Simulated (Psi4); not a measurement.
**C3H6 (propene): HF/cc-pVDZ**

Aim: the vertical singlet–triplet gap of C3H6 (propene) at HF/cc-pVDZ, from 2 runs. 

Program for the calculation: Psi4 1.11.

2 further runs of the same task are left out: 2 set aside as unsound or not needed.

**What was measured.**

From NIST CCCBDB, for the gas: dipole moment 0.36 D.

The results are compared with them further down.

### 1 The molecule

C3H6: 9 atoms, total charge 0, spin state singlet. SMILES: `C=CC`. The shape is that of a PBE0-D4/def2-TZVP optimisation.

Bond lengths: C1–C2 1.325 Å, C2–C3 1.490 Å, C1–H4 1.086 Å, C1–H5 1.084 Å, C2–H6 1.088 Å, C3–H7 1.095 Å, C3–H8 1.095 Å, C3–H9 1.092 Å. Some angles: C1–C2–C3 125.1°, C1–C2–H6 118.7°, C3–C2–H6 116.2°, C2–C1–H4 121.4°, C2–C1–H5 121.6°, C2–C3–H7 111.0°, C2–C3–H8 111.0°, C2–C3–H9 111.5°, H4–C1–H5 117.0°, H7–C3–H8 106.6°.

### 2 Energy and gradient at HF/cc-pVDZ

job.in

```
memory 1600 MB

molecule {
  0 1
  C
  C 1 1.325456
  C 2 1.489709 1 125.10552
  H 1 1.08593 2 121.40526 3 0.01461
  H 1 1.08373 4 116.99948 2 -179.99505
  H 2 1.08849 1 118.71729 5 0.01561
  H 3 1.094585 2 111.01457 6 -59.19719
  H 3 1.09466 7 106.56977 2 -120.99905
  H 3 1.091697 7 108.30056 8 -116.32554
  symmetry c1
}

set basis cc-pVDZ
set reference rhf
set puream true
set e_convergence 1e-09
set d_convergence 1e-08
set scf_type pk

result, w = gradient("hf", return_wfn=True)
oeprop(w, "MULLIKEN_CHARGES", "QUADRUPOLE", "DIPOLE")
```

Launch:

```console
psi4 -n 1 job.in job.out
```

job.out (excerpt; [...] marks lines left out):

```text
[...]
  Running in c1 symmetry.
[...]
  Nuclear repulsion =   70.998131704016544
[...]
  Multiplicity = 1
[...]
  Nalpha       = 12
  Nbeta        = 12
[...]
    Number of basis functions: 72
[...]
   @RHF iter   1:  -116.99074377411300   -6.30339e-01   5.01794e-03 DIIS/ADIIS
[...]
   @RHF iter  11:  -117.08234690648598   -1.27898e-11   7.45150e-09 DIIS
[...]
    Orbital Energies [Eh]
    ---------------------
    Doubly Occupied:
       1A    -11.235082     2A    -11.227175     3A    -11.221763
       4A     -1.065871     5A     -0.932380     6A     -0.754284
       7A     -0.636983     8A     -0.581005     9A     -0.564979
      10A     -0.520720    11A     -0.487299    12A     -0.357691
[...]
  @RHF Final Energy:  -117.08234690648598
   => Energetics <=
    Nuclear Repulsion Energy =             70.9981317040165436
    One-Electron Energy =                -296.9904939274041453
    Two-Electron Energy =                 108.9100153169016210
    Total Energy =                       -117.0823469064859808
[...]
  -Total Gradient:
     Atom            X                  Y                   Z
    ------   -----------------  -----------------  -----------------
       1        0.000006449665     0.000106811076    -0.003311652931
       2        0.000005267669    -0.006551057504     0.007694556169
       3        0.000051811852     0.006302609198    -0.005335067928
       4       -0.000013654396    -0.000933373392    -0.000114841677
       5        0.000008081158     0.000483825522    -0.000337448950
       6       -0.000016140582     0.000837132130     0.000638702722
       7        0.000099234896    -0.000010547716     0.000653174946
       8       -0.000140408088    -0.000003254733     0.000681399186
       9       -0.000000642173    -0.000232144580    -0.000568821538
[...]
 Multipole Moments:
 ------------------------------------------------------------------------------------
     Multipole            Electronic (a.u.)      Nuclear  (a.u.)        Total (a.u.)
 ------------------------------------------------------------------------------------
 L = 1.  Multiply by 2.5417464519 to convert [e a0] to [Debye]
 Dipole X            :          0.0002103           -0.0002276           -0.0000173
 Dipole Y            :          0.9352661           -0.9783208           -0.0430546
 Dipole Z            :         -0.6230061            0.7647536            0.1417475
 Magnitude           :                                                    0.1481420
 L = 2.  Multiply by 1.3450342976 to convert [e a0^2] to [Debye ang]
 Quadrupole XX       :        -21.7817192            5.4990968          -16.2826224
 Quadrupole XY       :         -0.0007170            0.0007776            0.0000606
[...]
  Mulliken Charges: (a.u.)
   Center  Symbol    Alpha    Beta     Spin     Total
       1     C     3.01778  3.01778  0.00000 -0.03555
       2     C     3.09331  3.09331  0.00000 -0.18662
       3     C     2.99627  2.99627  0.00000  0.00746
       4     H     0.48317  0.48317  0.00000  0.03366
       5     H     0.47886  0.47886  0.00000  0.04227
       6     H     0.48807  0.48807  0.00000  0.02386
       7     H     0.47906  0.47906  0.00000  0.04189
       8     H     0.47906  0.47906  0.00000  0.04187
       9     H     0.48442  0.48442  0.00000  0.03116
   Total alpha = 12.00000, Total beta = 12.00000, Total charge =  0.00000
[...]
```

Run time: 6.6 s. Hardware: 1 thread of Intel Xeon 6975P-C (Granite Rapids), shared host; peak memory 0.26 GiB.

### 3 The triplet at the same level

c3h6.py

```python
import psi4

psi4.set_memory(1600000000)
psi4.set_num_threads(1)
psi4.core.set_output_file('psi4.out', False)

mol = psi4.geometry("""
0 3
C     -1.129400     0.554100    -0.580200
C      0.157600     0.266300    -0.447400
C      0.744900    -0.543600     0.656400
H     -1.864800     0.202700     0.137400
H     -1.495500     1.149800    -1.408200
H      0.857000     0.641500    -1.192300
H      1.261600    -1.425300     0.264300
H      1.490400     0.033400     1.212800
H     -0.021900    -0.879100     1.357300
symmetry c1
""")

psi4.set_options({
    'basis': 'cc-pVDZ',
    'reference': 'uhf',
    'puream': True,
    'e_convergence': 1e-09,
    'd_convergence': 1e-08,
    'scf_type': 'pk',
    'maxiter': 200,
})

result, w = psi4.gradient('scf', return_wfn=True)
psi4.oeprop(w, 'DIPOLE', 'MAYER_INDICES', 'WIBERG_LOWDIN_INDICES', title='SCF')
print('gradient / Eh bohr^-1')
print(result.np.round(6))
print(f'energy = {w.energy():.10f} Eh')
for k, v in sorted(psi4.core.scalar_variables().items()):
    print(f'{k:45s} {v:18.10f}')
```

Launch:

```console
python c3h6.py
```

psi4.out (excerpt; [...] marks lines left out):

```text
[...]
  Running in c1 symmetry.
[...]
  Nuclear repulsion =   70.998120861376321
[...]
  Multiplicity = 3
[...]
  Nalpha       = 13
  Nbeta        = 11
[...]
    Number of basis functions: 72
[...]
   @UHF iter   1:  -116.82715296367532   -4.66749e-01   5.13455e-03 ADIIS/DIIS
[...]
   @UHF iter  15:  -116.95152449644456   -1.00897e-12   3.68593e-09 DIIS
[...]
   @S^2 Observed:                2.020705104E+00
[...]
  @UHF Final Energy:  -116.95152449644456
   => Energetics <=
    Nuclear Repulsion Energy =             70.9981208613763215
    One-Electron Energy =                -296.8408392119048358
    Two-Electron Energy =                 108.8911938540839515
    Total Energy =                       -116.9515244964445628
  UHF NO Occupations:
  HONO-2 :   11  A 1.9957268
  HONO-1 :   12  A 1.0000000
[...]
  -Total Gradient:
     Atom            X                  Y                   Z
    ------   -----------------  -----------------  -----------------
       1        0.217020013052    -0.046215085433     0.018842266708
       2       -0.217349781810     0.041611793661    -0.011681458488
       3        0.000172841581    -0.000312786021     0.000368377768
       4        0.000205883881    -0.002018919458     0.003040779221
       5        0.001453883585     0.001442650565    -0.002557156108
       6        0.000417236780     0.001680142373    -0.002695119395
       7       -0.000562257797     0.002407181816    -0.001544828927
       8       -0.000810297427     0.000621270298    -0.002698522680
       9       -0.000547521844     0.000783752198    -0.001074338100
[...]
 Multipole Moments:
 ------------------------------------------------------------------------------------
     Multipole            Electronic (a.u.)      Nuclear  (a.u.)        Total (a.u.)
 ------------------------------------------------------------------------------------
 L = 1.  Multiply by 2.5417464519 to convert [e a0] to [Debye]
 Dipole X            :         -0.4889291            0.5462822            0.0573531
 Dipole Y            :          0.6462526           -0.6666794           -0.0204269
 Dipole Z            :         -0.8762701            0.8939091            0.0176390
 Magnitude           :                                                    0.0633859
[...]
```

On the terminal:

```text
gradient / Eh bohr^-1
[[ 2.1702e-01 -4.6215e-02  1.8842e-02]
 [-2.1735e-01  4.1612e-02 -1.1681e-02]
 [ 1.7300e-04 -3.1300e-04  3.6800e-04]
 [ 2.0600e-04 -2.0190e-03  3.0410e-03]
 [ 1.4540e-03  1.4430e-03 -2.5570e-03]
 [ 4.1700e-04  1.6800e-03 -2.6950e-03]
 [-5.6200e-04  2.4070e-03 -1.5450e-03]
 [-8.1000e-04  6.2100e-04 -2.6990e-03]
 [-5.4800e-04  7.8400e-04 -1.0740e-03]]
energy = -116.9515244964 Eh
CURRENT ENERGY                                   -116.9515244964
CURRENT REFERENCE ENERGY                         -116.9515244964
DD SOLVATION ENERGY                                 0.0000000000
HF KINETIC ENERGY                                 117.4204113353
HF POTENTIAL ENERGY                              -234.3719358317
HF TOTAL ENERGY                                  -116.9515244964
HF VIRIAL RATIO                                     1.9960067689
NUCLEAR REPULSION ENERGY                           70.9981208614
ONE-ELECTRON ENERGY                              -296.8408392119
PCM POLARIZATION ENERGY                             0.0000000000
PE ENERGY                                           0.0000000000
SCF ITERATION ENERGY                             -116.9515244964
SCF ITERATIONS                                     15.0000000000
SCF TOTAL ENERGY                                 -116.9515244964
TWO-ELECTRON ENERGY                               108.8911938541
```

It took 6.6 s on 1 thread of Intel Xeon 6975P-C (Granite Rapids), shared host; peak memory 0.25 GiB.

### 4 Outcome

Level: HF/cc-pVDZ.

| quantity | value |
| --- | --- |
| singlet: total energy | -117.08235 Eh |
| singlet: dipole moment | 0.38 D |
| singlet: HOMO energy | -9.73 eV |
| singlet: LUMO energy | 4.91 eV |
| singlet: HOMO–LUMO gap | 14.64 eV |
| singlet: largest force on an atom | 0.520 eV/Å |
| triplet: total energy | -116.95152 Eh |
| triplet: dipole moment | 0.16 D |
| triplet: HOMO energy (highest over α and β) | -6.08 eV |
| triplet: LUMO energy (lowest over α and β) | 1.61 eV |
| triplet: ⟨S²⟩ | 2.021 |
| triplet: largest force on an atom | 11.451 eV/Å |
| vertical energy of the triplet above the singlet | 3.560 eV |

At this shape the triplet lies 3.56 eV (82 kcal/mol) above the singlet. The largest force (singlet) is 0.52 eV/Å: the shape isn't a stationary point for this species at this level. At HF/cc-pVDZ: Experiment gives 0.36 D for the dipole moment (NIST CCCBDB), so the computed value is 0.02 D (5 %) too high.
